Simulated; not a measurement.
# CHSi (quartet): correlated methods under varied settings, part 2 of 2

Gaussian basis; the settings change from run to run. Earlier steps stand in the parts before.

**8. MRCISD+Q(3,4)/6-31G**

Contents of in.yaml:

```yaml
crystal:
  periodic: [false, false, false]
  atoms:
    - {symbol: Si, position_ang: [0.000000, -0.083231, 0.527232]}
    - {symbol: C, position_ang: [0.000000, 0.076222, -1.305753]}
    - {symbol: H, position_ang: [0.000000, 1.410897, 0.868536]}
basis:
  gaussian: {orbitals: 6-31G}
magnetization: {spin_polarized: false, initial_magnetization: 3}
correlation: {method: fic_mrcisd_q, electrons: valence, active_space: {window: {electrons: 3, orbitals: 4}, states: [{multiplicity: 4, weights: [1, 1]}]}}
accuracy: high
```

On the command line:

```sh
dft run in.yaml --threads 1 --pin off --events-out ev --progress --plain --max-ram 2393MiB
```

Output:

```text
Functional definition: HF
  name "HF"
  cite "Fock, Z. Phys. 61, 126 (1930) doi:10.1007/BF01340294"
  parent pbe
  exchange = exact_x
  correlation = 0
536 factors; integrals over basis functions are off by at most 3.7e-9 eV
mean field evaluation 1: about -8900.0706 eV, gradient 7.7e0 eV
mean field evaluation 2: about -8900.0733 eV, gradient 7.7e0 eV
mean field evaluation 4: about -8901.0304 eV, gradient 2.8e0 eV
mean field evaluation 8: about -8901.6210 eV, gradient 1.1e0 eV
mean field evaluation 16: about -8901.6871 eV, gradient 1.2e-6 eV
mean field evaluation 32: about -8900.8614 eV, gradient 2.6e0 eV
mean field evaluation 64: about -8901.6867 eV, gradient 1.7e-1 eV
mean field -8901.68712762 eV, -327.1309681596 hartree, gradient 1.5e-8 eV, S^2 3.750000; 8 other end points of the search recorded, 0 dependent functions left out
reference -8901.68712762 eV, -327.1309681596 hartree; 12, 9 occupied and 12, 15 virtual orbitals, 536 factors
state -8901.03910641 eV, -327.1071538195 hartree
state -8899.18965305 eV, -327.0391876623 hartree
contracted CI cycle   1: correlation 0.00000000 eV, 0.0000000000 hartree, residual 1.15e1 eV
contracted CI cycle   2: correlation -2.85364467 eV, -0.1048695073 hartree, residual 3.28e0 eV
contracted CI cycle   3: correlation -3.14707311 eV, -0.1156528035 hartree, residual 9.61e-1 eV
contracted CI cycle   4: correlation -3.17667185 eV, -0.1167405373 hartree, residual 3.69e-1 eV
contracted CI cycle   5: correlation -3.18084129 eV, -0.1168937615 hartree, residual 1.58e-1 eV
contracted CI cycle   6: correlation -3.18156915 eV, -0.1169205097 hartree, residual 6.28e-2 eV
contracted CI cycle   7: correlation -3.18170080 eV, -0.1169253477 hartree, residual 2.43e-2 eV
contracted CI cycle   8: correlation -3.18172083 eV, -0.1169260840 hartree, residual 1.03e-2 eV
contracted CI cycle   9: correlation -3.18172412 eV, -0.1169262049 hartree, residual 3.93e-3 eV
contracted CI cycle  10: correlation -3.18172461 eV, -0.1169262227 hartree, residual 1.31e-3 eV
contracted CI cycle  11: correlation -3.18172467 eV, -0.1169262248 hartree, residual 4.56e-4 eV
contracted CI cycle  12: correlation -3.18172467 eV, -0.1169262251 hartree, residual 1.85e-4 eV
contracted CI cycle  13: correlation -3.18172467 eV, -0.1169262252 hartree, residual 9.18e-5 eV
contracted CI cycle  14: correlation -3.18172468 eV, -0.1169262252 hartree, residual 4.61e-5 eV
contracted CI cycle  15: correlation -3.18172468 eV, -0.1169262252 hartree, residual 1.75e-5 eV
contracted CI cycle  16: correlation -3.18172468 eV, -0.1169262252 hartree, residual 6.41e-6 eV
contracted CI cycle  17: correlation -3.18172468 eV, -0.1169262252 hartree, residual 2.47e-6 eV
contracted CI cycle  18: correlation -3.18172468 eV, -0.1169262252 hartree, residual 8.47e-7 eV
state -8901.03910641 eV, -327.1071538195 hartree; corrected -8904.57448010 eV, -327.2370764064 hartree
contracted CI cycle   1: correlation 0.00000000 eV, 0.0000000000 hartree, residual 1.08e1 eV
contracted CI cycle   2: correlation -2.95628069 eV, -0.1086413115 hartree, residual 2.83e0 eV
contracted CI cycle   3: correlation -3.30495579 eV, -0.1214548852 hartree, residual 1.51e0 eV
contracted CI cycle   4: correlation -3.40255725 eV, -0.1250416727 hartree, residual 8.10e-1 eV
contracted CI cycle   5: correlation -3.42970829 eV, -0.1260394549 hartree, residual 4.05e-1 eV
contracted CI cycle   6: correlation -3.43837820 eV, -0.1263580682 hartree, residual 2.31e-1 eV
contracted CI cycle   7: correlation -3.44105273 eV, -0.1264563554 hartree, residual 1.35e-1 eV
contracted CI cycle   8: correlation -3.44171287 eV, -0.1264806150 hartree, residual 6.06e-2 eV
contracted CI cycle   9: correlation -3.44185071 eV, -0.1264856805 hartree, residual 2.75e-2 eV
contracted CI cycle  10: correlation -3.44187934 eV, -0.1264867329 hartree, residual 1.15e-2 eV
contracted CI cycle  11: correlation -3.44188377 eV, -0.1264868955 hartree, residual 4.16e-3 eV
contracted CI cycle  12: correlation -3.44188443 eV, -0.1264869197 hartree, residual 2.05e-3 eV
contracted CI cycle  13: correlation -3.44188461 eV, -0.1264869264 hartree, residual 1.10e-3 eV
contracted CI cycle  14: correlation -3.44188466 eV, -0.1264869281 hartree, residual 4.52e-4 eV
contracted CI cycle  15: correlation -3.44188466 eV, -0.1264869284 hartree, residual 1.68e-4 eV
contracted CI cycle  16: correlation -3.44188466 eV, -0.1264869284 hartree, residual 6.93e-5 eV
contracted CI cycle  17: correlation -3.44188466 eV, -0.1264869284 hartree, residual 2.68e-5 eV
contracted CI cycle  18: correlation -3.44188466 eV, -0.1264869284 hartree, residual 9.70e-6 eV
contracted CI cycle  19: correlation -3.44188466 eV, -0.1264869284 hartree, residual 3.84e-6 eV
contracted CI cycle  20: correlation -3.44188466 eV, -0.1264869284 hartree, residual 1.86e-6 eV
contracted CI cycle  21: correlation -3.44188466 eV, -0.1264869284 hartree, residual 9.60e-7 eV
contracted CI cycle  22: correlation -3.44188466 eV, -0.1264869284 hartree, residual 5.89e-7 eV
contracted CI cycle  23: correlation -3.44188466 eV, -0.1264869284 hartree, residual 3.18e-7 eV
contracted CI cycle  24: correlation -3.44188466 eV, -0.1264869284 hartree, residual 1.21e-7 eV
contracted CI cycle  25: correlation -3.44188466 eV, -0.1264869284 hartree, residual 4.01e-8 eV
state -8899.18965305 eV, -327.0391876623 hartree; corrected -8903.63676919 eV, -327.2026161661 hartree
Total energy: -8904.10562465 eV, -327.2198462862 hartree
```

Wall time 0.96 s (1 thread of Arm Neoverse V2, shared host).

From the report: 2 determinants; active occupations (of the averaged states) 1.00, 1.00, 0.50, 0.50.

**9. CASCI(5,4)/6-31G**

Contents of in.yaml:

```yaml
crystal:
  periodic: [false, false, false]
  atoms:
    - {symbol: Si, position_ang: [0.000000, -0.083231, 0.527232]}
    - {symbol: C, position_ang: [0.000000, 0.076222, -1.305753]}
    - {symbol: H, position_ang: [0.000000, 1.410897, 0.868536]}
basis:
  gaussian: {orbitals: 6-31G}
magnetization: {spin_polarized: false, initial_magnetization: 3}
hamiltonian: {pseudopotentials: {relativity: none}}
correlation: {active_space: {window: {electrons: 5, orbitals: 4}, fixed_orbitals: true}}
scf: {lower_state_search: off}
output: {forces: true}
```

Same command.

Output:

```text
Functional definition: HF
  name "HF"
  cite "Fock, Z. Phys. 61, 126 (1930) doi:10.1007/BF01340294"
  parent pbe
  exchange = exact_x
  correlation = 0
these checks for a lower state are left out or cut short: starts, cluster_reference, orbital_swaps, neighbouring_geometries, increment
299 factors; integrals over basis functions are off by at most 2.1e-4 eV
mean field evaluation 1: about -8900.0710 eV, gradient 7.7e0 eV
mean field evaluation 2: about -8900.0733 eV, gradient 7.7e0 eV
mean field evaluation 4: about -8901.0304 eV, gradient 2.8e0 eV
mean field evaluation 8: about -8901.6207 eV, gradient 1.1e0 eV
mean field evaluation 16: about -8901.6870 eV, gradient 2.8e-6 eV
mean field -8901.68702235 eV, -327.1309642913 hartree, gradient 2.8e-6 eV, S^2 3.750000; 0 other end points of the search recorded, 0 dependent functions left out
reference -8901.68702235 eV, -327.1309642913 hartree; 12, 9 occupied and 12, 15 virtual orbitals, 299 factors
state -8901.68702235 eV, -327.1309642913 hartree
the calculation of the forces begins
Total energy: -8901.68702235 eV, -327.1309642913 hartree
Atom 0 at     0.000000    -0.083231     0.527232 Å, force    -0.000000    -0.379545     1.616563 eV/Å
Atom 1 at     0.000000     0.076222    -1.305753 Å, force    -0.000000     0.224691    -1.540711 eV/Å
Atom 2 at     0.000000     1.410897     0.868536 Å, force     0.000000     0.154854    -0.075852 eV/Å
Dipole moment:     0.000000     0.093461     0.040601 e Å
Checks for a lower state left out: starts, cluster_reference, orbital_swaps, neighbouring_geometries, increment
```

Wall time 0.18 s (1 thread of Arm Neoverse V2, shared host).

From the report: 3 determinants; active occupations 2.00, 1.00, 1.00, 1.00. With so small a space the active step adds no correlation: the energy is the mean field's.

**10. CCSD on ROHF/6-31G**

Contents of in.yaml:

```yaml
crystal:
  periodic: [false, false, false]
  atoms:
    - {symbol: Si, position_ang: [0.000000, -0.083231, 0.527232]}
    - {symbol: C, position_ang: [0.000000, 0.076222, -1.305753]}
    - {symbol: H, position_ang: [0.000000, 1.410897, 0.868536]}
basis:
  gaussian: {orbitals: 6-31G}
magnetization: {spin_polarized: false, initial_magnetization: 3}
hamiltonian: {pseudopotentials: {relativity: scalar}}
correlation: {method: ccsd, electrons: all}
output: {forces: true}
```

Launched as before.

Output:

```text
Functional definition: HF
  name "HF"
  cite "Fock, Z. Phys. 61, 126 (1930) doi:10.1007/BF01340294"
  parent pbe
  exchange = exact_x
  correlation = 0
302 factors; integrals over basis functions are off by at most 2.1e-4 eV
mean field evaluation 1: about -8915.3000 eV, gradient 7.7e0 eV
mean field evaluation 2: about -8915.3024 eV, gradient 7.7e0 eV
mean field evaluation 4: about -8916.2589 eV, gradient 2.8e0 eV
mean field evaluation 8: about -8916.8465 eV, gradient 1.1e0 eV
mean field evaluation 16: about -8916.9095 eV, gradient 2.7e-6 eV
mean field evaluation 32: about -8914.7518 eV, gradient 1.3e-3 eV
mean field evaluation 64: about -8915.4184 eV, gradient 2.1e0 eV
mean field evaluation 96: about -8914.7490 eV, gradient 4.8e-1 eV
mean field evaluation 128: about -8914.6111 eV, gradient 4.4e-4 eV
mean field evaluation 160: about -8914.7518 eV, gradient 1.3e-3 eV
mean field evaluation 192: about -8911.8477 eV, gradient 7.7e0 eV
mean field evaluation 224: about -8916.9100 eV, gradient 7.4e-2 eV
mean field evaluation 256: about -8909.9681 eV, gradient 5.7e0 eV
mean field evaluation 288: about -8912.7475 eV, gradient 7.2e-3 eV
mean field evaluation 320: about -8916.8947 eV, gradient 7.8e-1 eV
mean field evaluation 352: about -8913.8762 eV, gradient 4.0e0 eV
mean field evaluation 384: about -8911.9520 eV, gradient 1.1e1 eV
mean field evaluation 416: about -8912.6641 eV, gradient 7.2e-2 eV
mean field -8916.90951957 eV, -327.6903807458 hartree, gradient 2.7e-6 eV, S^2 3.750000; 9 other end points of the search recorded, 0 dependent functions left out
mean field evaluation 448: about -8916.9823 eV, gradient 2.8e-1 eV
mean field evaluation 480: about -8915.8017 eV, gradient 1.0e0 eV
determinant -8916.90951957 eV, -327.6903807458 hartree, with singles and doubles -8919.80700448 eV, -327.7968613522 hartree
determinant -8914.75182958 eV, -327.6110871014 hartree, with singles and doubles -8918.72705122 eV, -327.7571738020 hartree
determinant -8914.61114002 eV, -327.6059168553 hartree, with singles and doubles -8918.17718891 eV, -327.7369667348 hartree
determinant -8914.51165540 eV, -327.6022608630 hartree, with singles and doubles -8917.89345538 eV, -327.7265397200 hartree
reference -8916.90951957 eV, -327.6903807458 hartree; 12, 9 occupied and 12, 15 virtual orbitals, 302 factors
second order -2.05221489 eV of doubles, -0.03983079 eV of singles
cycle   1  -2.89701575 eV  change    4.7e-4 eV  update   3.6e-3
cycle   2  -2.89821000 eV  change   -1.2e-3 eV  update   2.8e-3
cycle   3  -2.89942400 eV  change   -1.2e-3 eV  update   1.4e-3
cycle   4  -2.90066148 eV  change   -1.2e-3 eV  update   7.5e-4
cycle   5  -2.90200850 eV  change   -1.3e-3 eV  update   3.4e-4
cycle   6  -2.90259429 eV  change   -5.9e-4 eV  update   1.4e-4
cycle   7  -2.90264864 eV  change   -5.4e-5 eV  update   6.2e-5
cycle   8  -2.90265111 eV  change   -2.5e-6 eV  update   2.5e-5
cycle   9  -2.90267182 eV  change   -2.1e-5 eV  update   1.1e-5
cycle  10  -2.90267948 eV  change   -7.7e-6 eV  update   4.3e-6
cycle  11  -2.90268184 eV  change   -2.4e-6 eV  update   2.2e-6
cycle  12  -2.90268163 eV  change    2.1e-7 eV  update   9.0e-7
the calculation of the forces begins
Total energy: -8919.81220120 eV, -327.7970523283 hartree
Relativity: scalar
Atom 0 at     0.000000    -0.083231     0.527232 Å, force     0.000000    -0.810028     1.581983 eV/Å
Atom 1 at     0.000000     0.076222    -1.305753 Å, force     0.000000     0.167070    -1.705953 eV/Å
Atom 2 at     0.000000     1.410897     0.868536 Å, force    -0.000000     0.642958     0.123970 eV/Å
Dipole moment:    -0.000000     0.030282     0.117866 e Å
```

It took 1.6 s on 1 thread of Arm Neoverse V2, shared host.

From the report: correlation -2.9027 eV; T1 0.034; largest double amplitude 0.11.

**11. The runs in one table**

Where basis and cores are those of an earlier FCI/6-31G run (-8904.5829 eV), and the state is the same kind, the miss against it is given. † marks a result that the program doubts.

| level | correlated | functions | energy (eV) | from FCI (meV) | time |
| --- | --- | --- | --- | --- | --- |
| CASCI(3,6)/6-31G (mean of several states) |  | 24 | -8896.5992 |  | 0.36 s |
| BCCD/cc-pVDZ (on PBE0 orbitals) | outside noble gas | 37 | -8908.1397 |  | 2.7 s |
| CCSD/aug-cc-pVDZ (on PBE0 orbitals) | valence | 59 | -8908.3924 |  | 2 s |
| BCCD(T)/cc-pVDZ (on B3LYP orbitals) | all | 37 | -8908.5910 |  | 2.5 s |
| MRCISD+Q(relaxed)(5,4)/cc-pVDZ † | outside noble gas | 37 | -8908.3273 |  | 1 s |
| HF/6-31G |  | 24 | -8901.7636 | 2819.3 | 0.18 s |
| MRCISD+Q(3,4)/6-31G (mean of several states) | valence | 24 | -8904.1056 |  | 0.96 s |
| CASCI(5,4)/6-31G |  | 24 | -8901.6870 |  | 0.18 s |
| CCSD on ROHF/6-31G (relativity set) | all | 24 | -8919.8122 |  | 1.6 s |

**12. What came out**

What follows sums up all 2 parts.

| quantity | value |
| --- | --- |
| runs | 9 |
| quickest | HF/6-31G, 0.18 s |
| slowest | BCCD/cc-pVDZ (on PBE0 orbitals), 2.7 s |

In words: Total energies in different bases, with other cores or another treatment of relativity can't be set against each other. BCCD/cc-pVDZ (on PBE0 orbitals) took 15 times as long as HF/6-31G; the jobs differ in more than the method. Hartree-Fock, CASSCF and CASCI lack dynamic correlation by design.
